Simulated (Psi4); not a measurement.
# C3H3N (SMILES C=CC#N): CCSD(T)/6-311+G(d,p)

Aim: the energy change on altering one bond length of C3H3N at CCSD(T)/6-311+G**, from 2 runs. 

The calculation is run with Psi4 1.11.

**What is known from experiment.**

Vinyl cyanide (C₃H₃N), free molecule: rotational constants, level spacings and dipole moment

Q: What are the rotational constants of the ground vibrational state?
A: For the main isotopologue in the gas, rotational spectroscopy gives A = 49850.69655 ± 0.00043 MHz, B = 4971.212565 ± 0.000037 MHz and C = 4513.828516 ± 0.000039 MHz, quoted from earlier work [1]. These constants include zero-point motion, whose effect is far larger than the stated uncertainties. A calculated equilibrium geometry therefore needs a vibrational correction before the comparison means anything at this precision.

Q: How do the constants change when the molecule vibrates?
A: Coupled fits to laboratory spectra, largely broadband and taken at room temperature, show shifts in both directions [1]. In the ν₁₀ state all three constants fall, to A = 49550.03 ± 0.63, B = 4965.6692 ± 0.0098 and C = 4509.6228 ± 0.0013 MHz [1]. In the combination state ν₁₁ + ν₁₅ they rise, to 49890.72 ± 0.61, 4992.6723 ± 0.0070 and 4531.6029 ± 0.0013 MHz [1]. The largest changes are in A, which is 51864.336 ± 0.036 MHz in 2ν₁₅ but 47990.329 ± 0.047 MHz in 3ν₁₁ [1]. The ν₁₄ state lies between these two, at 50344.872 ± 0.021 MHz [1].

Q: Which vibrational energies are known from the same spectra?
A: Perturbations in the rotational spectrum fix the spacings between interacting levels very closely. The ν₁₁ + ν₁₅ level lies 2.391494 ± 0.000005 cm⁻¹ above ν₁₀, and 2ν₁₁ + ν₁₅ lies 6.44502 ± 0.00003 cm⁻¹ above ν₁₀ + ν₁₁ [1]. Above 2ν₁₅, ν₁₄ follows at 18.31812 ± 0.00002 cm⁻¹ and 3ν₁₁ at 23.16415 ± 0.00003 cm⁻¹ [1]. These are differences between anharmonic levels, not fundamental frequencies. Harmonic calculations can easily err by more than the smaller gaps, and may even reverse the order of the levels.

Q: What is the dipole moment?
A: The larger component, μₐ, is 3.815 ± 0.012 D from earlier laboratory work [2]. The smaller one, μ_b, is less settled: laboratory determinations quoted from 1985 and 2011 gave 0.894 ± 0.068 D and 0.687 ± 0.008 D [2]. Relative intensities of a-type and b-type lines from the cold interstellar cloud TMC-1 give 0.80 ± 0.03 D, with μₐ held at the laboratory value [2].

Q: Which value of μ_b suits a comparison best?
A: The astronomical study finds that the previously derived μ_b cannot reproduce its b-type intensities [2]. Its own result lies between the 1985 and 2011 values, and differs from the 2011 one by more than the combined uncertainties. Until the disagreement is resolved, a calculated μ_b is better set against the range of these three values than against the one with the smallest stated error.

Sources

[1] "Laboratory Characterization and Astrophysical Detection of Vibrationally Excited States of Vinyl Cyanide in Orion-KL" (2014, arXiv:1407.4363)
[2] "CN and CCH derivatives of ethylene and ethane: Confirmation of the detection of CH$_3$CH$_2$CCH in TMC-1" (2024, arXiv:2404.07585)

This is context; the session makes no direct comparison.

## Step 1: The system as given

The species is C3H3N (7 atoms), meant as a singlet with charge 0. SMILES: `C=CC#N`. Geometry: relaxed at PBE0-D4/def2-TZVP.

Bond lengths: C1–C2 1.329 Å, C2–C3 1.423 Å, C3–N4 1.152 Å, C1–H5 1.083 Å, C1–H6 1.083 Å, C2–H7 1.085 Å. Angles: C1–C2–C3 122.7°, C2–C3–N4 178.9°, C1–C2–H7 121.5°, C3–C2–H7 115.8°, C2–C1–H5 121.6°, C2–C1–H6 120.6°, H5–C1–H6 117.9°.

## Step 2: The energy at CCSD(T)/6-311+G(d,p)

The input, c3h3n.in:

```
memory 1.6 GB

molecule mol {
  0 1
  C     -0.540840     0.829550    -0.350560
  C      0.371580     0.105220     0.289410
  C      0.413320    -1.315880     0.218830
  N      0.465120    -2.465750     0.175380
  H     -1.304630     0.366690    -0.963300
  H     -0.540500     1.909410    -0.272510
  H      1.135950     0.570750     0.902750
  units angstrom
  symmetry c1
}

set globals {
  basis           6-311+G**
  puream          true
  e_convergence   1e-09
  d_convergence   1e-08
  scf_type        pk
  num_frozen_docc 4
}

e_tot, wfn = energy("ccsd(t)", return_wfn=True)
```

The run is started by

```bash
$ psi4 -i c3h3n.in -o c3h3n.out -n 1
```

c3h3n.out (excerpt; [...] marks lines left out):

```text
[...]
  Running in c1 symmetry.
[...]
  Nuclear repulsion =   90.529370654291583
[...]
  Multiplicity = 1
[...]
  Nalpha       = 14
  Nbeta        = 14
[...]
    Number of basis functions: 106
[...]
   @RHF iter   1:  -169.71325211358646   -1.09609e+00   3.96518e-03 DIIS/ADIIS
[...]
   @RHF iter  12:  -169.80973089231162   -5.67297e-11   9.41381e-09 DIIS
[...]
    Orbital Energies [Eh]
    ---------------------
    Doubly Occupied:
       1A    -15.579378     2A    -11.294267     3A    -11.284863
       4A    -11.282329     5A     -1.232410     6A     -1.105615
       7A     -0.889803     8A     -0.731477     9A     -0.664927
      10A     -0.587935    11A     -0.556864    12A     -0.523816
      13A     -0.474566    14A     -0.400189
[...]
  @RHF Final Energy:  -169.80973089231162
   => Energetics <=
    Nuclear Repulsion Energy =             90.5293706542915828
    One-Electron Energy =                -407.4613273677208554
    Two-Electron Energy =                 147.1222258211176381
    Total Energy =                       -169.8097308923116202
[...]
 Multipole Moments:
 ------------------------------------------------------------------------------------
     Multipole            Electronic (a.u.)      Nuclear  (a.u.)        Total (a.u.)
 ------------------------------------------------------------------------------------
 L = 1.  Multiply by 2.5417464519 to convert [e a0] to [Debye]
 Dipole X            :          0.8957549           -1.1285732           -0.2328183
 Dipole Y            :         -2.8874392            4.5956901            1.7082510
 Dipole Z            :          0.4716624           -0.5253293           -0.0536669
 Magnitude           :                                                    1.7248785
[...]
      * MP2 total energy                      = -170.381935851691651
[...]
      * CCSD total energy                     = -170.403730196423140
[...]
      * CCSD(T) total energy                  = -170.431481514961035
[...]
```

It took 58 s on 1 thread of Intel Xeon Platinum 8488C (Sapphire Rapids), shared host; peak memory 1.3 GiB.

## Step 3: The distorted shape, same level

The input, c3h3n_ase.py:

```python
import numpy as np
from ase.calculators.psi4 import Psi4
from ase import Atoms

atoms = Atoms(['C', 'C', 'C', 'N', 'H', 'H', 'H'], positions=[
    [-0.814541, 1.046829, -0.542533],
    [0.371580, 0.105220, 0.289410],
    [0.413320, -1.315880, 0.218830],
    [0.465120, -2.465750, 0.175380],
    [-1.578331, 0.583969, -1.155273],
    [-0.814201, 2.126689, -0.464483],
    [1.135950, 0.570750, 0.902750],
])
calc = Psi4(atoms=atoms, method='ccsd(t)', basis='6-311+G**', memory='1600MB', num_threads=1, charge=0, multiplicity=1, label='calc')
calc.psi4.set_options({'puream': True, 'e_convergence': 1e-09, 'd_convergence': 1e-08, 'scf_type': 'pk', 'num_frozen_docc': 4})
atoms.calc = calc

print(f'energy: {atoms.get_potential_energy():.6f} eV')
```

The run is started by

```bash
$ python c3h3n_ase.py
```

calc.dat (excerpt; [...] marks lines left out):

```text
[...]
  Running in c1 symmetry.
[...]
  Nuclear repulsion =   84.578612244909692
[...]
  Multiplicity = 1
[...]
  Nalpha       = 14
  Nbeta        = 14
[...]
    Number of basis functions: 106
[...]
   @RHF iter   1:  -169.59694638395897   -1.49490e+00   3.89341e-03 ADIIS/DIIS
[...]
   @RHF iter  14:  -169.69979070954503   -3.66072e-11   8.24089e-09 DIIS
[...]
    Orbital Energies [Eh]
    ---------------------
    Doubly Occupied:
       1A    -15.579497     2A    -11.353846     3A    -11.342673
       4A    -11.285634     5A     -1.231058     6A     -1.029565
       7A     -0.917743     8A     -0.705364     9A     -0.632341
      10A     -0.595919    11A     -0.562357    12A     -0.511678
      13A     -0.467802    14A     -0.340479
[...]
  @RHF Final Energy:  -169.69979070954503
   => Energetics <=
    Nuclear Repulsion Energy =             84.5786122449096922
    One-Electron Energy =                -395.4448982333372555
    Two-Electron Energy =                 141.1664952788825076
    Total Energy =                       -169.6997907095450273
[...]
 Multipole Moments:
 ------------------------------------------------------------------------------------
     Multipole            Electronic (a.u.)      Nuclear  (a.u.)        Total (a.u.)
 ------------------------------------------------------------------------------------
 L = 1.  Multiply by 2.5417464519 to convert [e a0] to [Debye]
 Dipole X            :          1.0399932           -1.4384981           -0.3985048
 Dipole Y            :         -3.0154093            4.8417256            1.8263163
 Dipole Z            :          0.5718665           -0.7427096           -0.1708431
 Magnitude           :                                                    1.8770788
[...]
      * MP2 total energy                      = -170.300575646315082
[...]
      * CCSD total energy                     = -170.319072719752683
[...]
      * CCSD(T) total energy                  = -170.355247208253729
```

On the terminal:

```text
energy: -4635.602393 eV
```

It took 56 s on 1 thread of Intel Xeon Platinum 8488C (Sapphire Rapids), shared host; peak memory 1.3 GiB.

## Step 4: Outcome

At CCSD(T)/6-311+G**, 4 core orbitals frozen:

```
                                                         quantity          value
                                        first shape: total energy  -170.43148 Eh
                 first shape: HOMO energy (Hartree–Fock orbitals)      -10.89 eV
                 first shape: LUMO energy (Hartree–Fock orbitals)        1.52 eV
               first shape: HOMO–LUMO gap (Hartree–Fock orbitals)       12.41 eV
         first shape: correlation energy (4 core orbitals frozen)     -621.8 mEh
                                      first shape: (T) correction     -27.75 mEh
                                       first shape: T1 diagnostic          0.014
                                    distorted shape: total energy  -170.35525 Eh
             distorted shape: HOMO energy (Hartree–Fock orbitals)       -9.26 eV
             distorted shape: LUMO energy (Hartree–Fock orbitals)        0.18 eV
           distorted shape: HOMO–LUMO gap (Hartree–Fock orbitals)        9.45 eV
     distorted shape: correlation energy (4 core orbitals frozen)     -655.5 mEh
                                  distorted shape: (T) correction     -36.17 mEh
                                   distorted shape: T1 diagnostic          0.022
energy change with the C1–C2 bond stretched from 1.329 to 1.728 Å       2.074 eV
```

In words: With the C1–C2 bond stretched from 1.329 to 1.728 Å the energy rises by 2.07 eV (48 kcal/mol). The first shape isn't relaxed at this level, so the change isn't measured from a minimum. The triples (first shape) make up 4.5 % of the correlation energy. The T1 diagnostic (distorted shape) of 0.022 is above the customary mark for such species, so a single reference may not serve. The triples (distorted shape) make up 5.5 % of the correlation energy.
